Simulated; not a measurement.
# BS (doublet): wave-function methods side by side at distance B1–S2 = 2.196 Å, cc-pVDZ, part 2 of 2

Gaussian basis; cc-pVDZ, core rule «outside noble gas», up to 6 orbitals frozen.

### 12 CASSCF and MRCISD+Q, 3 electrons in 3 orbitals

in.yaml

```yaml
crystal:
  periodic: [false, false, false]
  atoms:
    - {symbol: B, position_ang: [0.000000, 0.000000, 0.000000]}
    - {symbol: S, position_ang: [0.000000, 0.000000, 2.196000]}
basis:
  gaussian: {orbitals: cc-pVDZ}
magnetization: {spin_polarized: false, initial_magnetization: 1}
correlation: {method: fic_mrcisd_q, electrons: outside_noble_gas, active_space: {window: {electrons: 3, orbitals: 3}}}
```

On the command line:

```bash
$ dft run in.yaml --threads 1 --pin off --events-out ev --progress --plain --max-ram 3956MiB --backend cpu
```

Log:

```text
Functional definition: HF
  name "HF"
  cite "Fock, Z. Phys. 61, 126 (1930) doi:10.1007/BF01340294"
  parent pbe
  exchange = exact_x
  correlation = 0
327 factors; integrals over basis functions are off by at most 9.8e-4 eV
mean field evaluation 1: about -11482.0316 eV, gradient 1.9e1 eV
mean field evaluation 2: about -11482.0433 eV, gradient 1.9e1 eV
mean field evaluation 4: about -11484.5330 eV, gradient 2.4e0 eV
mean field evaluation 8: about -11484.5919 eV, gradient 4.0e-1 eV
mean field evaluation 16: about -11484.6153 eV, gradient 1.8e-5 eV
mean field evaluation 32: about -11480.5841 eV, gradient 4.8e-5 eV
mean field evaluation 64: about -11480.5841 eV, gradient 5.6e-3 eV
mean field evaluation 96: about -11484.6153 eV, gradient 1.8e-4 eV
mean field evaluation 128: about -11484.7836 eV, gradient 1.0e1 eV
mean field evaluation 160: about -11475.9449 eV, gradient 2.0e-2 eV
mean field -11485.44059469 eV, -422.0821567434 hartree, gradient 5.0e-6 eV, S^2 0.750000; 13 other end points of the search recorded, 0 dependent functions left out
reference -11485.44059469 eV, -422.0821567434 hartree; 11, 10 occupied and 21, 22 virtual orbitals, 327 factors
state -11486.03980022 eV, -422.1041771407 hartree
contracted CI cycle   1: correlation 0.00000000 eV, 0.0000000000 hartree, residual 1.55e1 eV
contracted CI cycle   2: correlation -4.33589053 eV, -0.1593410379 hartree, residual 2.74e0 eV
contracted CI cycle   3: correlation -4.53700382 eV, -0.1667318151 hartree, residual 1.23e0 eV
contracted CI cycle   4: correlation -4.57708036 eV, -0.1682046008 hartree, residual 4.90e-1 eV
contracted CI cycle   5: correlation -4.58395475 eV, -0.1684572300 hartree, residual 1.95e-1 eV
contracted CI cycle   6: correlation -4.58498934 eV, -0.1684952504 hartree, residual 7.97e-2 eV
contracted CI cycle   7: correlation -4.58517658 eV, -0.1685021312 hartree, residual 3.34e-2 eV
contracted CI cycle   8: correlation -4.58520665 eV, -0.1685032365 hartree, residual 1.18e-2 eV
contracted CI cycle   9: correlation -4.58521003 eV, -0.1685033606 hartree, residual 4.47e-3 eV
contracted CI cycle  10: correlation -4.58521057 eV, -0.1685033806 hartree, residual 1.60e-3 eV
contracted CI cycle  11: correlation -4.58521064 eV, -0.1685033830 hartree, residual 5.66e-4 eV
state -11486.03980022 eV, -422.1041771407 hartree; corrected -11491.13389985 eV, -422.2913818492 hartree
state -11485.90586943 eV, -422.0992552748 hartree
contracted CI cycle   1: correlation 0.00000000 eV, 0.0000000000 hartree, residual 1.54e1 eV
contracted CI cycle   2: correlation -4.44828125 eV, -0.1634713208 hartree, residual 3.01e0 eV
contracted CI cycle   3: correlation -4.67557329 eV, -0.1718241493 hartree, residual 1.17e0 eV
contracted CI cycle   4: correlation -4.71053775 eV, -0.1731090695 hartree, residual 4.65e-1 eV
contracted CI cycle   5: correlation -4.71627221 eV, -0.1733198071 hartree, residual 1.75e-1 eV
contracted CI cycle   6: correlation -4.71709878 eV, -0.1733501829 hartree, residual 6.97e-2 eV
contracted CI cycle   7: correlation -4.71723165 eV, -0.1733550656 hartree, residual 2.71e-2 eV
contracted CI cycle   8: correlation -4.71725108 eV, -0.1733557797 hartree, residual 9.11e-3 eV
contracted CI cycle   9: correlation -4.71725300 eV, -0.1733558502 hartree, residual 2.68e-3 eV
contracted CI cycle  10: correlation -4.71725319 eV, -0.1733558571 hartree, residual 1.02e-3 eV
state -11485.90586943 eV, -422.0992552748 hartree; corrected -11491.20004110 eV, -422.2938124952 hartree
state -11485.90586943 eV, -422.0992552748 hartree; corrected -11491.20004110 eV, -422.2938124952 hartree
WARN: the results are in doubt because another end's mean lies 0.134 eV lower, and its corrected mean 0.066 eV higher
Total energy: -11491.20004110 eV, -422.2938124952 hartree
In doubt: another end's mean lies 0.134 eV lower, and its corrected mean 0.066 eV higher
```

It took 2.2 s on 1 thread of AMD EPYC 7R13, shared host.

From the report: 5 determinants; active occupations 1.95, 1.00, 0.05. The program marks this result as in doubt; its last lines say why.

### 13 CASSCF and NEVPT2, 3 electrons in 3 orbitals

Changes to in.yaml since step 12:

```diff
@@ -8,2 +8,2 @@
 magnetization: {spin_polarized: false, initial_magnetization: 1}
-correlation: {method: fic_mrcisd_q, electrons: outside_noble_gas, active_space: {window: {electrons: 3, orbitals: 3}}}
+correlation: {method: sc_nevpt2, electrons: outside_noble_gas, active_space: {window: {electrons: 3, orbitals: 3}}}
```

Launched as before.

Log, shortened:

```text
Functional definition: HF
  name "HF"
  cite "Fock, Z. Phys. 61, 126 (1930) doi:10.1007/BF01340294"
  parent pbe
[...]
327 factors; integrals over basis functions are off by at most 9.8e-4 eV
[...]
mean field -11485.44059469 eV, -422.0821567434 hartree, gradient 5.0e-6 eV, S^2 0.750000; 13 other end points of the search recorded, 0 dependent functions left out
reference -11485.44059469 eV, -422.0821567434 hartree; 11, 10 occupied and 21, 22 virtual orbitals, 327 factors
state -11486.03980022 eV, -422.1041771407 hartree
state -11486.03980022 eV, -422.1041771407 hartree; corrected -11490.02924452 eV, -422.2507865145 hartree
state -11485.90586943 eV, -422.0992552748 hartree
state -11485.90586943 eV, -422.0992552748 hartree; corrected -11490.01701217 eV, -422.2503369838 hartree
state -11486.03980022 eV, -422.1041771407 hartree; corrected -11490.02924452 eV, -422.2507865145 hartree
[...]
Total energy: -11490.02924452 eV, -422.2507865145 hartree
```

Wall time 1.7 s (1 thread of AMD EPYC 7R13, shared host).

From the report: 4 determinants; active occupations 1.91, 1.00, 0.09.

### 14 CASSCF and MRCISD+Q, 9 electrons in 8 orbitals

in.yaml

```yaml
crystal:
  periodic: [false, false, false]
  atoms:
    - {symbol: B, position_ang: [0.000000, 0.000000, 0.000000]}
    - {symbol: S, position_ang: [0.000000, 0.000000, 2.196000]}
basis:
  gaussian: {orbitals: cc-pVDZ}
magnetization: {spin_polarized: false, initial_magnetization: 1}
correlation: {method: fic_mrcisd_q, electrons: outside_noble_gas, active_space: {window: {electrons: 9, orbitals: 8}, shells: [{species: B, l: s, shell: 2}, {species: B, l: p, shell: 2}, {species: S, l: s, shell: 3}, {species: S, l: p, shell: 3}]}}
```

The command is unchanged.

Log, shortened:

```text
Functional definition: HF
  name "HF"
  cite "Fock, Z. Phys. 61, 126 (1930) doi:10.1007/BF01340294"
  parent pbe
[...]
582 factors; integrals over basis functions are off by at most 1.3e-7 eV
[...]
mean field -11485.44060547 eV, -422.0821571396 hartree, gradient 4.5e-6 eV, S^2 0.750000; 13 other end points of the search recorded, 0 dependent functions left out
reference -11485.44060547 eV, -422.0821571396 hartree; 11, 10 occupied and 21, 22 virtual orbitals, 582 factors
state -11487.29460690 eV, -422.1502904356 hartree
contracted CI cycle   1: correlation 0.00000000 eV, 0.0000000000 hartree, residual 1.43e1 eV
contracted CI cycle   2: correlation -3.53672011 eV, -0.1299720667 hartree, residual 2.77e0 eV
contracted CI cycle   3: correlation -3.67179685 eV, -0.1349360455 hartree, residual 5.27e-1 eV
contracted CI cycle   4: correlation -3.67673260 eV, -0.1351174310 hartree, residual 1.19e-1 eV
contracted CI cycle   5: correlation -3.67697959 eV, -0.1351265078 hartree, residual 2.68e-2 eV
contracted CI cycle   6: correlation -3.67699155 eV, -0.1351269473 hartree, residual 5.18e-3 eV
contracted CI cycle   7: correlation -3.67699201 eV, -0.1351269642 hartree, residual 1.16e-3 eV
contracted CI cycle   8: correlation -3.67699204 eV, -0.1351269650 hartree, residual 2.63e-4 eV
state -11487.29460690 eV, -422.1502904356 hartree; corrected -11491.23214896 eV, -422.2949924374 hartree
Total energy: -11491.23214896 eV, -422.2949924374 hartree
Checks for a lower state left out: starts, orbital_swaps
```

Wall time 3.7 s (1 thread of AMD EPYC 7R13, shared host).

From the report: 980 determinants; active occupations 2.00, 1.97, 1.96, 1.87, 1.00, 0.08, 0.07, 0.06.

### 15 CASSCF and NEVPT2, 9 electrons in 8 orbitals

in.yaml

```yaml
crystal:
  periodic: [false, false, false]
  atoms:
    - {symbol: B, position_ang: [0.000000, 0.000000, 0.000000]}
    - {symbol: S, position_ang: [0.000000, 0.000000, 2.196000]}
basis:
  gaussian: {orbitals: cc-pVDZ}
magnetization: {spin_polarized: false, initial_magnetization: 1}
correlation: {method: sc_nevpt2, electrons: outside_noble_gas, active_space: {window: {electrons: 9, orbitals: 8}, shells: [{species: B, l: s, shell: 2}, {species: B, l: p, shell: 2}, {species: S, l: s, shell: 3}, {species: S, l: p, shell: 3}]}}
```

The command is unchanged.

Log, shortened:

```text
Functional definition: HF
  name "HF"
  cite "Fock, Z. Phys. 61, 126 (1930) doi:10.1007/BF01340294"
  parent pbe
[...]
582 factors; integrals over basis functions are off by at most 1.3e-7 eV
[...]
mean field -11485.44060547 eV, -422.0821571396 hartree, gradient 4.5e-6 eV, S^2 0.750000; 13 other end points of the search recorded, 0 dependent functions left out
reference -11485.44060547 eV, -422.0821571396 hartree; 11, 10 occupied and 21, 22 virtual orbitals, 582 factors
state -11487.29460690 eV, -422.1502904356 hartree
state -11487.29460690 eV, -422.1502904356 hartree; corrected -11490.34355907 eV, -422.2623373612 hartree
Total energy: -11490.34355907 eV, -422.2623373612 hartree
Checks for a lower state left out: starts, orbital_swaps
```

Wall time 2.7 s (1 thread of AMD EPYC 7R13, shared host).

From the report: 980 determinants; active occupations 2.00, 1.97, 1.96, 1.87, 1.00, 0.08, 0.07, 0.06.

### 16 Full CI

in.yaml

```yaml
crystal:
  periodic: [false, false, false]
  atoms:
    - {symbol: B, position_ang: [0.000000, 0.000000, 0.000000]}
    - {symbol: S, position_ang: [0.000000, 0.000000, 2.196000]}
basis:
  gaussian: {orbitals: cc-pVDZ}
magnetization: {spin_polarized: false, initial_magnetization: 1}
correlation: {method: fci, electrons: outside_noble_gas}
```

On the command line:

```bash
$ dft run in.yaml --threads 5 --pin off --events-out ev --progress --plain --max-ram 130560MiB --backend cuda --devices 0, --max-vram 75GiB
```

Log, shortened:

```text
Functional definition: HF
  name "HF"
  cite "Fock, Z. Phys. 61, 126 (1930) doi:10.1007/BF01340294"
  parent pbe
[...]
582 factors; integrals over basis functions are off by at most 1.3e-7 eV
[...]
mean field -11485.44060547 eV, -422.0821571396 hartree, gradient 4.5e-6 eV, S^2 0.750000; 13 other end points of the search recorded, 0 dependent functions left out
[...]
determinant -11485.44060547 eV, -422.0821571396 hartree, with singles and doubles -11490.95871541 eV, -422.2849439397 hartree
determinant -11484.61531052 eV, -422.0518281098 hartree, with singles and doubles -11490.58288618 eV, -422.2711324703 hartree
determinant -11485.44060547 eV, -422.0821571396 hartree, with singles and doubles -11490.95843354 eV, -422.2849335812 hartree
determinant -11484.61531052 eV, -422.0518281098 hartree, with singles and doubles -11490.58281804 eV, -422.2711299660 hartree
6 core orbitals not correlated: weight in the atoms' cores, before any rotation towards them, 1.000 or more for the frozen orbitals, at most 0.000 for the correlated occupied ones
reference -11485.44060547 eV, -422.0821571396 hartree; 5, 4 occupied and 21, 22 virtual orbitals, 582 factors
state -11491.23283453 eV, -422.2950176318 hartree
Total energy: -11491.23283453 eV, -422.2950176318 hartree
```

It took 45 s on 1 × H100 with 5 threads of AMD EPYC 7R13, shared host; peak host memory 0.98 GiB.

From the report: 245,850,968 determinants, symmetry B1.

### 17 How many determinants matter

Natural occupations of the FCI state about the gap (report; correlated orbitals 1 to 10): 1.966, 1.928, 1.923, 1.856, 0.990, 0.081, 0.072, 0.067, 0.016, 0.014. The count of effectively unpaired electrons, Σ n²(2 − n)², is 1.18; a single determinant of this spin has 1.

### 18 Misses and costs

The yardstick is full CI for this spin, exact in this basis with these frozen cores. Rows without a time come out of other runs: HF, MP2 and CCSD of CCSD(T), CCSDT of CCSDT(Q), CASSCF and MRCISD of the multireference runs.

Differences are taken before rounding.

| method | energy from the lowest RHF (kcal/mol) | from FCI (kcal/mol) | time |
| --- | --- | --- | --- |
| RHF | 0.00 | +133.57 |  |
| UHF | -4.45 | +129.13 | 0.98 s |
| RMP2 | -103.84 | +29.73 |  |
| UMP2 | -100.33 | +33.24 |  |
| CISD | -117.19 | +16.39 | 1.4 s |
| RCCSD | -127.25 | +6.33 |  |
| UCCSD | -127.22 | +6.35 |  |
| RCCSD(T) | -132.12 | +1.45 | 2.9 s |
| UCCSD(T) | -132.07 | +1.50 | 7.5 s |
| BCCD(T) | -132.16 | +1.41 | 3.1 s |
| RCCSDT | -133.18 | +0.39 |  |
| UCCSDT | -133.18 | +0.39 |  |
| CISDTQ | -132.65 | +0.92 | 4.8 s (GPU) |
| RCCSDT(Q) | -133.53 | +0.04 | 9.5 s |
| UCCSDT(Q) | -133.71 | -0.13 | 16 s |
| RCCSDTQ | -133.59 | -0.02 | 17 s (GPU) |
| UCCSDTQ | -133.59 | -0.02 | 22 s (GPU) |
| CASSCF pair | -13.82 | +119.75 |  |
| NEVPT2 pair | -105.82 | +27.76 | 1.7 s |
| CASSCF valence | -42.75 | +90.82 |  |
| NEVPT2 valence | -113.07 | +20.51 | 2.7 s |
| MRCISD valence | -127.55 | +6.02 |  |
| MRCISD+Q valence | -133.56 | +0.02 | 3.7 s |
| FCI | -133.57 | 0 | 45 s (GPU) |

Some runs used a GPU and others CPU threads alone; cost is compared among the CPU runs only.

Among the levels timed on like hardware, those that no quicker one beats, quickest first: UHF (0.98 s, +129.13 kcal/mol); CISD (1.4 s, +16.39 kcal/mol); RCCSD(T) (2.9 s, +1.45 kcal/mol); BCCD(T) (3.1 s, +1.41 kcal/mol); MRCISD+Q valence (3.7 s, +0.02 kcal/mol).

Not comparable, so not listed: CASSCF and MRCISD+Q, 3 electrons in 3 orbitals (they don't share determinant, frozen orbitals or solution with the rows shown, or repeat one).

### 19 Results

The summary covers parts 1 to 2.

| quantity | value |
| --- | --- |
| FCI below the RHF energy | -5.7922 eV |
| RMP2 from FCI | +29.73 kcal/mol |
| UMP2 from FCI | +33.24 kcal/mol |
| RCCSD from FCI | +6.33 kcal/mol |
| RCCSD(T) from FCI | +1.45 kcal/mol |
| UCCSD(T) from FCI | +1.50 kcal/mol |
| RCCSDT(Q) from FCI | +0.04 kcal/mol |
| UCCSDT(Q) from FCI | -0.13 kcal/mol |
| NEVPT2 pair from FCI | +27.76 kcal/mol |
| NEVPT2 valence from FCI | +20.51 kcal/mol |
| MRCISD+Q valence from FCI | +0.02 kcal/mol |
| levels within 1 kcal/mol (43 meV) | RCCSDT, UCCSDT, CISDTQ, RCCSDT(Q), UCCSDT(Q), RCCSDTQ, UCCSDTQ, MRCISD+Q valence |
| T1 diagnostic | 0.031 |
| effectively unpaired electrons | 1.18 |

**Reading.** RCCSD(T) lands +1.45 kcal/mol from the yardstick (1.1 % of the correlation energy). One determinant dominates. Of the multireference levels listed MRCISD+Q valence comes nearest in total energy (+0.02 kcal/mol), which doesn't show that its space is the better one. These misses are within one basis, not against nature; the frozen cores of restricted and unrestricted runs differ, which can shift their rows.

For cost: MRCISD+Q valence gets within 0.02 kcal/mol in 3.7 s; the quickest level in the cost chart, UHF, takes 0.98 s and misses by 129.13 kcal/mol.
